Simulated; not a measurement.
# The beryllium atom (singlet): density functionals in 6-31++G**

Aim: run the beryllium atom (singlet) with a set of functionals in one basis and compare levels, spin and time.

Method: 6-31++G**, all electrons in the functionals, frozen cores in the correlation of double hybrids and RPA; program: unnamed code, Gaussian basis.

To be run: SPW92, PBE, BLYP, revPBE, r2SCAN, B97M-V, PBE0, B3LYP, r2SCANh, r2SCAN0, BHLYP, CAM-B3LYP, wB97X-V, wB97M-V, HSE06, B2PLYP, PBE-QIDH, RPA-PBE.

## Step 1: The atom

A free atom, in its lowest state of this spin that the program finds.

1 atom, charge 0, spin multiplicity 1.

No dispersion term is added; B97M-V, wB97X-V, wB97M-V hold VV10 nonlocal correlation. B3LYP takes the VWN-RPA correlation. HSE06 is the plane-wave form.

## Step 2: SPW92 (unrestricted)

in.yaml reads:

```yaml
crystal:
  periodic: [false, false, false]
  atoms:
    - {symbol: Be, position_ang: [0.000000, 0.000000, 0.000000]}
basis:
  gaussian: {orbitals: "6-31++G**"}
magnetization: {spin_polarized: true, initial_magnetization: 0}
hamiltonian: {xc: {name: SPW92}}
```

Started as:

```sh
$ dft run in.yaml --threads 1 --pin off --events-out ev --progress --plain --max-ram 3916MiB
```

What it wrote:

```text
Functional definition: SPW92
  name "SPW92"
  cite "Dirac, Proc. Camb. Phil. Soc. 26, 376 (1930) doi:10.1017/S0305004100016108"
  cite "Slater, Phys. Rev. 81, 385 (1951) doi:10.1103/PhysRev.81.385"
  cite "Perdew & Wang, Phys. Rev. B 45, 13244 (1992) doi:10.1103/PhysRevB.45.13244"
  exchange = slater_x
  correlation = pw_c
138 factors; their error is unknown
mean field evaluation 1: about -393.0404 eV, gradient 6.1e-1 eV
mean field evaluation 2: about -393.0410 eV, gradient 7.7e-2 eV
mean field evaluation 4: about -393.0298 eV, gradient 7.8e-3 eV
mean field evaluation 8: about -393.0298 eV, gradient 1.6e-5 eV
mean field -393.02976048 eV, -14.4435772923 hartree, gradient 1.6e-5 eV, S^2 0.000000; 0 other end points of the search recorded, 0 dependent functions left out
reference -393.02980056 eV, -14.4435787654 hartree; 2, 2 occupied and 17, 17 virtual orbitals, 138 factors
Total energy: -393.02980056 eV, -14.4435787654 hartree
```

Run time: 0.16 s. Hardware: 1 thread of Intel Xeon, shared host.

From the report: ⟨S²⟩ of the determinant 0.000 (pure singlet: 0.00).

## Step 3: PBE (unrestricted)

Changes to in.yaml since step 2:

```diff
@@ -7,2 +7,3 @@
 magnetization: {spin_polarized: true, initial_magnetization: 0}
-hamiltonian: {xc: {name: SPW92}}
+hamiltonian: {xc: {name: PBE}}
+output: {orbitals: {seedname: orbitals}}
```

The command is unchanged.

What it wrote:

```text
Functional definition: PBE
  name "PBE"
  cite "Perdew, Burke & Ernzerhof, Phys. Rev. Lett. 77, 3865 (1996) doi:10.1103/PhysRevLett.77.3865"
  parent pbe
  parameter kappa = 0.804
  parameter beta = 0.06672455060314922
  exchange = pbe_x(kappa = kappa, mu = beta*pi^2/3)
  correlation = pbe_c(beta = beta)
138 factors; their error is unknown
mean field evaluation 1: about -398.0471 eV, gradient 3.6e-1 eV
mean field evaluation 2: about -398.0473 eV, gradient 2.7e-2 eV
mean field evaluation 4: about -398.0353 eV, gradient 6.3e-3 eV
mean field evaluation 8: about -398.0353 eV, gradient 1.3e-5 eV
mean field -398.03529172 eV, -14.6275271727 hartree, gradient 1.3e-5 eV, S^2 0.000000; 1 other end points of the search recorded, 0 dependent functions left out
reference -398.03533440 eV, -14.6275287411 hartree; 2, 2 occupied and 17, 17 virtual orbitals, 138 factors
Total energy: -398.03533440 eV, -14.6275287411 hartree
```

It took 0.25 s on 1 thread of Intel Xeon, shared host.

From the report: ⟨S²⟩ of the determinant 0.000 (pure singlet: 0.00).

## Step 4: BLYP (unrestricted)

Changes to in.yaml since step 3:

```diff
@@ -7,3 +7,2 @@
 magnetization: {spin_polarized: true, initial_magnetization: 0}
-hamiltonian: {xc: {name: PBE}}
-output: {orbitals: {seedname: orbitals}}
+hamiltonian: {xc: {name: BLYP}}
```

Same command.

What it wrote:

```text
Functional definition: BLYP
  name "BLYP"
  cite "Becke, Phys. Rev. A 38, 3098 (1988) doi:10.1103/PhysRevA.38.3098"
  cite "Lee, Yang & Parr, Phys. Rev. B 37, 785 (1988) doi:10.1103/PhysRevB.37.785"
  parameter beta = 0.0042
  parameter a = 0.04918
  parameter b = 0.132
  parameter c = 0.2533
  parameter d = 0.349
  exchange = b88_x(beta = beta)
  correlation = lyp_c(a = a, b = b, c = c, d = d)
138 factors; their error is unknown
mean field evaluation 1: about -398.8974 eV, gradient 3.2e-1 eV
mean field evaluation 2: about -398.8977 eV, gradient 3.2e-2 eV
mean field evaluation 4: about -398.8865 eV, gradient 9.4e-3 eV
mean field evaluation 8: about -398.8865 eV, gradient 2.0e-5 eV
mean field -398.88652199 eV, -14.6588093082 hartree, gradient 2.0e-5 eV, S^2 0.000000; 1 other end points of the search recorded, 0 dependent functions left out
reference -398.88674340 eV, -14.6588174449 hartree; 2, 2 occupied and 17, 17 virtual orbitals, 138 factors
Total energy: -398.88674340 eV, -14.6588174449 hartree
```

Run time: 0.32 s. Hardware: 1 thread of Intel Xeon, shared host.

From the report: ⟨S²⟩ of the determinant 0.000 (pure singlet: 0.00).

## Step 5: revPBE (unrestricted)

Changes to in.yaml since step 4:

```diff
@@ -7,2 +7,2 @@
 magnetization: {spin_polarized: true, initial_magnetization: 0}
-hamiltonian: {xc: {name: BLYP}}
+hamiltonian: {xc: {name: revPBE}}
```

Launched as before.

What it wrote:

```text
Functional definition: revPBE
  name "revPBE"
  cite "Zhang & Yang, Phys. Rev. Lett. 80, 890 (1998) doi:10.1103/PhysRevLett.80.890"
  cite "Perdew, Burke & Ernzerhof, Phys. Rev. Lett. 77, 3865 (1996) doi:10.1103/PhysRevLett.77.3865"
  parameter kappa = 1.245
  parameter beta = 0.06672455060314922
  exchange = pbe_x(kappa = kappa, mu = beta*pi^2/3)
  correlation = pbe_c(beta = beta)
138 factors; their error is unknown
mean field evaluation 1: about -398.9850 eV, gradient 3.2e-1 eV
mean field evaluation 2: about -398.9852 eV, gradient 2.2e-2 eV
mean field evaluation 4: about -398.9725 eV, gradient 7.3e-3 eV
mean field evaluation 8: about -398.9725 eV, gradient 9.6e-6 eV
mean field -398.97251666 eV, -14.6619695540 hartree, gradient 9.6e-6 eV, S^2 0.000000; 1 other end points of the search recorded, 0 dependent functions left out
reference -398.97256965 eV, -14.6619715012 hartree; 2, 2 occupied and 17, 17 virtual orbitals, 138 factors
Total energy: -398.97256965 eV, -14.6619715012 hartree
```

Wall time 0.28 s (1 thread of Intel Xeon, shared host).

From the report: ⟨S²⟩ of the determinant 0.000 (pure singlet: 0.00).

## Step 6: r2SCAN (unrestricted)

Changes to in.yaml since step 5:

```diff
@@ -7,2 +7,2 @@
 magnetization: {spin_polarized: true, initial_magnetization: 0}
-hamiltonian: {xc: {name: revPBE}}
+hamiltonian: {xc: {name: r2SCAN}}
```

Launched as before.

What it wrote:

```text
Functional definition: r2SCAN
  name "r2SCAN"
  cite "Furness, Kaplan, Ning, Perdew & Sun, J. Phys. Chem. Lett. 11, 8208 (2020) doi:10.1021/acs.jpclett.0c02405"
  cite "Furness, Kaplan, Ning, Perdew & Sun, J. Phys. Chem. Lett. 11, 9248 (2020) doi:10.1021/acs.jpclett.0c03077"
  parent r2scan
  parameter k0 = 0.174
  parameter k1 = 0.065
  parameter a1 = 4.9479
  exchange = r2scan_x(k0 = k0, k1 = k1, a1 = a1)
  correlation = r2scan_c
138 factors; their error is unknown
mean field evaluation 1: about -398.5495 eV, gradient 2.0e-1 eV
mean field evaluation 2: about -398.5497 eV, gradient 2.2e-2 eV
mean field evaluation 4: about -398.5369 eV, gradient 1.5e-2 eV
mean field evaluation 8: about -398.5369 eV, gradient 8.9e-5 eV
mean field evaluation 16: about -397.7335 eV, gradient 3.6e0 eV
mean field -398.53689994 eV, -14.6459609347 hartree, gradient 1.2e-5 eV, S^2 0.000000; 2 other end points of the search recorded, 0 dependent functions left out
reference -398.53694911 eV, -14.6459627416 hartree; 2, 2 occupied and 17, 17 virtual orbitals, 138 factors
Total energy: -398.53694911 eV, -14.6459627416 hartree
```

Wall time 0.86 s (1 thread of Intel Xeon, shared host).

From the report: ⟨S²⟩ of the determinant 0.000 (pure singlet: 0.00).

## Step 7: B97M-V (unrestricted)

Changes to in.yaml since step 6:

```diff
@@ -7,2 +7,2 @@
 magnetization: {spin_polarized: true, initial_magnetization: 0}
-hamiltonian: {xc: {name: r2SCAN}}
+hamiltonian: {xc: {name: B97M-V}}
```

Same command.

What it wrote:

```text
Functional definition: B97M-V
  name "B97M-V"
  cite "Mardirossian & Head-Gordon, J. Chem. Phys. 142, 074111 (2015) doi:10.1063/1.4907719"
  cite "Becke, J. Chem. Phys. 107, 8554 (1997) doi:10.1063/1.475007"
  cite "Vydrov & Van Voorhis, J. Chem. Phys. 133, 244103 (2010) doi:10.1063/1.3521275"
  # Of w^i u^j: cxij and so on, Table III.
  parameter cx00 = 1.000
  parameter cx01 = 1.308
  parameter cx02 = 1.901
  parameter cx10 = 0.416
  parameter cx11 = 3.070
  parameter css00 = 1.000
  parameter css02 = -1.855
  parameter css10 = -5.668
  parameter css32 = -20.497
  parameter css42 = -20.364
  parameter cos00 = 1.000
  parameter cos01 = 1.573
  parameter cos03 = -6.298
  parameter cos10 = 2.535
  parameter cos32 = -6.427
  parameter b = 6.0
  parameter c = 0.01
  gx(w, u) = cx00 + cx01*u + cx02*u^2 + (cx10 + cx11*u)*w
  gss(w, u) = css00 + css02*u^2 + css10*w + (css32*w^3 + css42*w^4)*u^2
  gos(w, u) = cos00 + cos01*u + cos03*u^3 + cos10*w + cos32*w^3*u^2
  exchange = spin_sum(e_x_unif_s*gx(b97_w, b97_u_x))
  correlation = spin_sum(e_c_pw_mod_same_spin*gss(b97_w, b97_u_same))
      + integral(e_c_pw_mod_opposite_spin*gos(b97_w_opposite, b97_u_opposite)) + vv10(b, c)
138 factors; their error is unknown
mean field evaluation 1: about -399.6263 eV, gradient 1.1e-1 eV
mean field evaluation 2: about -399.6264 eV, gradient 1.6e-2 eV
mean field evaluation 4: about -399.6145 eV, gradient 1.3e-2 eV
mean field evaluation 8: about -399.6145 eV, gradient 6.9e-5 eV
mean field -399.61445673 eV, -14.6855604164 hartree, gradient 6.9e-5 eV, S^2 0.000000; 0 other end points of the search recorded, 0 dependent functions left out
reference -399.61451929 eV, -14.6855627156 hartree; 2, 2 occupied and 17, 17 virtual orbitals, 138 factors
Total energy: -399.61451929 eV, -14.6855627156 hartree
```

Wall time 0.65 s (1 thread of Intel Xeon, shared host).

From the report: ⟨S²⟩ of the determinant 0.000 (pure singlet: 0.00).

## Step 8: PBE0 (unrestricted)

Changes to in.yaml since step 7:

```diff
@@ -7,2 +7,3 @@
 magnetization: {spin_polarized: true, initial_magnetization: 0}
-hamiltonian: {xc: {name: B97M-V}}
+hamiltonian: {xc: {name: PBE0}}
+output: {orbitals: {seedname: orbitals}}
```

The command is unchanged.

What it wrote:

```text
Functional definition: PBE0
  name "PBE0"
  cite "Adamo & Barone, J. Chem. Phys. 110, 6158 (1999) doi:10.1063/1.478522"
  cite "Perdew, Burke & Ernzerhof, Phys. Rev. Lett. 77, 3865 (1996) doi:10.1103/PhysRevLett.77.3865"
  parent pbe
  parameter a = 0.25
  parameter kappa = 0.804
  parameter beta = 0.06672455060314922
  exchange = (1 - a)*pbe_x(kappa = kappa, mu = beta*pi^2/3) + a*exact_x
  correlation = pbe_c(beta = beta)
138 factors; their error is unknown
mean field evaluation 1: about -398.2280 eV, gradient 1.3e-1 eV
mean field evaluation 2: about -398.2280 eV, gradient 9.9e-3 eV
mean field evaluation 4: about -398.2171 eV, gradient 6.1e-3 eV
mean field evaluation 8: about -398.2171 eV, gradient 2.4e-5 eV
mean field -398.21708688 eV, -14.6342080214 hartree, gradient 2.4e-5 eV, S^2 0.000000; 1 other end points of the search recorded, 0 dependent functions left out
reference -398.21711945 eV, -14.6342092187 hartree; 2, 2 occupied and 17, 17 virtual orbitals, 138 factors
Total energy: -398.21711945 eV, -14.6342092187 hartree
```

It took 0.29 s on 1 thread of Intel Xeon, shared host.

From the report: ⟨S²⟩ of the determinant 0.000 (pure singlet: 0.00).

## Step 9: B3LYP (unrestricted)

Changes to in.yaml since step 8:

```diff
@@ -7,3 +7,2 @@
 magnetization: {spin_polarized: true, initial_magnetization: 0}
-hamiltonian: {xc: {name: PBE0}}
-output: {orbitals: {seedname: orbitals}}
+hamiltonian: {xc: {name: B3LYP}}
```

The command is unchanged.

What it wrote:

```text
Functional definition: B3LYP
  name "B3LYP"
  cite "Stephens, Devlin, Chabalowski & Frisch, J. Phys. Chem. 98, 11623 (1994) doi:10.1021/j100096a001"
  cite "Becke, Phys. Rev. A 38, 3098 (1988) doi:10.1103/PhysRevA.38.3098"
  cite "Lee, Yang & Parr, Phys. Rev. B 37, 785 (1988) doi:10.1103/PhysRevB.37.785"
  cite "Vosko, Wilk & Nusair, Can. J. Phys. 58, 1200 (1980) doi:10.1139/p80-159"
  parameter a0 = 0.2
  parameter ax = 0.72
  parameter ac = 0.81
  exchange = (1 - a0 - ax)*slater_x + ax*b88_x + a0*exact_x
  correlation = (1 - ac)*vwn_rpa_c + ac*lyp_c
138 factors; their error is unknown
mean field evaluation 1: about -399.2214 eV, gradient 1.3e-1 eV
mean field evaluation 2: about -399.2215 eV, gradient 5.0e-3 eV
mean field evaluation 4: about -399.2112 eV, gradient 6.6e-3 eV
mean field evaluation 8: about -399.2112 eV, gradient 5.1e-6 eV
mean field -399.21115597 eV, -14.6707393869 hartree, gradient 5.1e-6 eV, S^2 0.000000; 1 other end points of the search recorded, 0 dependent functions left out
reference -399.21132708 eV, -14.6707456750 hartree; 2, 2 occupied and 17, 17 virtual orbitals, 138 factors
Total energy: -399.21132708 eV, -14.6707456750 hartree
```

It took 0.31 s on 1 thread of Intel Xeon, shared host.

From the report: ⟨S²⟩ of the determinant 0.000 (pure singlet: 0.00).

## Step 10: r2SCANh (unrestricted)

Changes to in.yaml since step 9:

```diff
@@ -7,2 +7,2 @@
 magnetization: {spin_polarized: true, initial_magnetization: 0}
-hamiltonian: {xc: {name: B3LYP}}
+hamiltonian: {xc: {name: r2SCANh}}
```

Launched as before.

What it wrote:

```text
Functional definition: r2SCANh
  name "r2SCANh"
  cite "Bursch, Neugebauer, Ehlert & Grimme, J. Chem. Phys. 156, 134105 (2022) doi:10.1063/5.0086040"
  cite "Furness, Kaplan, Ning, Perdew & Sun, J. Phys. Chem. Lett. 11, 8208 (2020) doi:10.1021/acs.jpclett.0c02405"
  cite "Furness, Kaplan, Ning, Perdew & Sun, J. Phys. Chem. Lett. 11, 9248 (2020) doi:10.1021/acs.jpclett.0c03077"
  parent r2scan
  parameter a = 0.1
  parameter k0 = 0.174
  parameter k1 = 0.065
  parameter a1 = 4.9479
  exchange = (1 - a)*r2scan_x(k0 = k0, k1 = k1, a1 = a1) + a*exact_x
  correlation = r2scan_c
138 factors; their error is unknown
mean field evaluation 1: about -398.5669 eV, gradient 1.7e-1 eV
mean field evaluation 2: about -398.5670 eV, gradient 1.9e-2 eV
mean field evaluation 4: about -398.5550 eV, gradient 1.4e-2 eV
mean field evaluation 8: about -398.5550 eV, gradient 6.7e-5 eV
mean field evaluation 16: about -398.5204 eV, gradient 3.4e-1 eV
mean field -398.55495692 eV, -14.6466245165 hartree, gradient 1.1e-5 eV, S^2 0.000000; 2 other end points of the search recorded, 0 dependent functions left out
reference -398.55500171 eV, -14.6466261625 hartree; 2, 2 occupied and 17, 17 virtual orbitals, 138 factors
Total energy: -398.55500171 eV, -14.6466261625 hartree
```

It took 0.93 s on 1 thread of Intel Xeon, shared host.

From the report: ⟨S²⟩ of the determinant 0.000 (pure singlet: 0.00).

## Step 11: r2SCAN0 (unrestricted)

Changes to in.yaml since step 10:

```diff
@@ -7,2 +7,2 @@
 magnetization: {spin_polarized: true, initial_magnetization: 0}
-hamiltonian: {xc: {name: r2SCANh}}
+hamiltonian: {xc: {name: r2SCAN0}}
```

Launched as before.

What it wrote:

```text
Functional definition: r2SCAN0
  name "r2SCAN0"
  cite "Bursch, Neugebauer, Ehlert & Grimme, J. Chem. Phys. 156, 134105 (2022) doi:10.1063/5.0086040"
  cite "Furness, Kaplan, Ning, Perdew & Sun, J. Phys. Chem. Lett. 11, 8208 (2020) doi:10.1021/acs.jpclett.0c02405"
  cite "Furness, Kaplan, Ning, Perdew & Sun, J. Phys. Chem. Lett. 11, 9248 (2020) doi:10.1021/acs.jpclett.0c03077"
  parent r2scan
  parameter a = 0.25
  parameter k0 = 0.174
  parameter k1 = 0.065
  parameter a1 = 4.9479
  exchange = (1 - a)*r2scan_x(k0 = k0, k1 = k1, a1 = a1) + a*exact_x
  correlation = r2scan_c
138 factors; their error is unknown
mean field evaluation 1: about -398.5934 eV, gradient 1.4e-1 eV
mean field evaluation 2: about -398.5936 eV, gradient 1.8e-2 eV
mean field evaluation 4: about -398.5826 eV, gradient 1.2e-2 eV
mean field evaluation 8: about -398.5826 eV, gradient 1.0e-4 eV
mean field evaluation 16: about -397.7542 eV, gradient 3.6e0 eV
mean field -398.58258153 eV, -14.6476397023 hartree, gradient 6.8e-7 eV, S^2 0.000000; 2 other end points of the search recorded, 0 dependent functions left out
reference -398.58261959 eV, -14.6476411009 hartree; 2, 2 occupied and 17, 17 virtual orbitals, 138 factors
Total energy: -398.58261959 eV, -14.6476411009 hartree
```

It took 0.82 s on 1 thread of Intel Xeon, shared host.

From the report: ⟨S²⟩ of the determinant 0.000 (pure singlet: 0.00).

## Step 12: BHLYP (unrestricted)

Changes to in.yaml since step 11:

```diff
@@ -7,2 +7,2 @@
 magnetization: {spin_polarized: true, initial_magnetization: 0}
-hamiltonian: {xc: {name: r2SCAN0}}
+hamiltonian: {xc: {name: BHLYP}}
```

Launched as before.

What it wrote:

```text
Functional definition: BHLYP
  name "BHLYP"
  cite "Becke, J. Chem. Phys. 98, 1372 (1993) doi:10.1063/1.464304"
  cite "Becke, Phys. Rev. A 38, 3098 (1988) doi:10.1103/PhysRevA.38.3098"
  cite "Lee, Yang & Parr, Phys. Rev. B 37, 785 (1988) doi:10.1103/PhysRevB.37.785"
  parameter a = 0.5
  exchange = (1 - a)*b88_x + a*exact_x
  correlation = lyp_c
138 factors; their error is unknown
mean field evaluation 1: about -398.9639 eV, gradient 6.7e-2 eV
mean field evaluation 2: about -398.9551 eV, gradient 1.1e-1 eV
mean field evaluation 4: about -398.9551 eV, gradient 6.5e-4 eV
mean field evaluation 8: about -398.9551 eV, gradient 1.8e-6 eV
mean field -398.95513824 eV, -14.6613309088 hartree, gradient 1.8e-6 eV, S^2 0.000000; 1 other end points of the search recorded, 0 dependent functions left out
reference -398.95525214 eV, -14.6613350946 hartree; 2, 2 occupied and 17, 17 virtual orbitals, 138 factors
Total energy: -398.95525214 eV, -14.6613350946 hartree
```

It took 0.29 s on 1 thread of Intel Xeon, shared host.

From the report: ⟨S²⟩ of the determinant 0.000 (pure singlet: 0.00).

## Step 13: CAM-B3LYP (unrestricted)

Changes to in.yaml since step 12:

```diff
@@ -7,2 +7,2 @@
 magnetization: {spin_polarized: true, initial_magnetization: 0}
-hamiltonian: {xc: {name: BHLYP}}
+hamiltonian: {xc: {name: CAM-B3LYP}}
```

Launched as before.

What it wrote:

```text
Functional definition: CAM-B3LYP
  name "CAM-B3LYP"
  cite "Yanai, Tew & Handy, Chem. Phys. Lett. 393, 51 (2004) doi:10.1016/j.cplett.2004.06.011"
  cite "Iikura, Tsuneda, Yanai & Hirao, J. Chem. Phys. 115, 3540 (2001) doi:10.1063/1.1383587"
  cite "Becke, Phys. Rev. A 38, 3098 (1988) doi:10.1103/PhysRevA.38.3098"
  cite "Lee, Yang & Parr, Phys. Rev. B 37, 785 (1988) doi:10.1103/PhysRevB.37.785"
  cite "Vosko, Wilk & Nusair, Can. J. Phys. 58, 1200 (1980) doi:10.1139/p80-159"
  parameter alpha = 0.19
  parameter beta = 0.46
  parameter omega = 0.33/bohr
  parameter ac = 0.81
  # Exact exchange under (alpha + beta erf(omega r))/r, Becke's under what is left of 1/r.
  exchange = (1 - alpha - beta)*b88_x + beta*b88_x_sr(omega) + alpha*exact_x + beta*exact_x_lr(omega)
  correlation = (1 - ac)*vwn5_c + ac*lyp_c
138 factors; their error is unknown
48 factors; integrals over basis functions are off by at most 1.4e-4 eV
mean field evaluation 1: about -398.5939 eV, gradient 1.2e-1 eV
mean field evaluation 2: about -398.5939 eV, gradient 1.2e-1 eV
mean field evaluation 4: about -398.5838 eV, gradient 9.8e-2 eV
mean field evaluation 8: about -398.5839 eV, gradient 1.1e-5 eV
mean field -398.58385299 eV, -14.6476864275 hartree, gradient 1.1e-5 eV, S^2 0.000000; 1 other end points of the search recorded, 0 dependent functions left out
reference -398.58393657 eV, -14.6476894990 hartree; 2, 2 occupied and 17, 17 virtual orbitals, 138 factors
Total energy: -398.58393657 eV, -14.6476894990 hartree
```

Run time: 0.37 s. Hardware: 1 thread of Intel Xeon, shared host.

From the report: ⟨S²⟩ of the determinant 0.000 (pure singlet: 0.00).

## Step 14: wB97X-V (unrestricted)

Changes to in.yaml since step 13:

```diff
@@ -7,2 +7,2 @@
 magnetization: {spin_polarized: true, initial_magnetization: 0}
-hamiltonian: {xc: {name: CAM-B3LYP}}
+hamiltonian: {xc: {name: wB97X-V}}
```

Launched as before.

What it wrote:

```text
Functional definition: wB97X-V
  name "wB97X-V"
  cite "Mardirossian & Head-Gordon, Phys. Chem. Chem. Phys. 16, 9904 (2014) doi:10.1039/C3CP54374A"
  cite "Becke, J. Chem. Phys. 107, 8554 (1997) doi:10.1063/1.475007"
  cite "Vydrov & Van Voorhis, J. Chem. Phys. 133, 244103 (2010) doi:10.1063/1.3521275"
  parameter omega = 0.3/bohr
  parameter cx = 0.167
  parameter cx1 = 0.603
  parameter cx2 = 1.194
  parameter css0 = 0.556
  parameter css1 = -0.257
  parameter cos0 = 1.219
  parameter cos1 = -1.850
  parameter b = 6.0
  parameter c = 0.01
  exchange = spin_sum(e_x_unif_sr(omega)*poly(b97_u_x, 1 - cx, cx1, cx2)) + cx*exact_x_sr(omega) + exact_x_lr(omega)
  correlation = spin_sum(e_c_pw_same_spin*poly(b97_u_same, css0, css1))
      + integral(e_c_pw_opposite_spin*poly(b97_u_opposite, cos0, cos1)) + vv10(b, c)
138 factors; their error is unknown
45 factors; integrals over basis functions are off by at most 1.7e-4 eV
mean field evaluation 1: about -398.9399 eV, gradient 2.0e-1 eV
mean field evaluation 2: about -398.9400 eV, gradient 2.0e-1 eV
mean field evaluation 4: about -398.9295 eV, gradient 9.2e-2 eV
mean field evaluation 8: about -398.9295 eV, gradient 1.8e-4 eV
mean field -398.92954029 eV, -14.6603902017 hartree, gradient 8.6e-6 eV, S^2 0.000000; 1 other end points of the search recorded, 0 dependent functions left out
reference -398.92953816 eV, -14.6603901234 hartree; 2, 2 occupied and 17, 17 virtual orbitals, 138 factors
Total energy: -398.92953816 eV, -14.6603901234 hartree
```

It took 0.75 s on 1 thread of Intel Xeon, shared host.

From the report: ⟨S²⟩ of the determinant 0.000 (pure singlet: 0.00).

(Continued in part 2 of 2.)
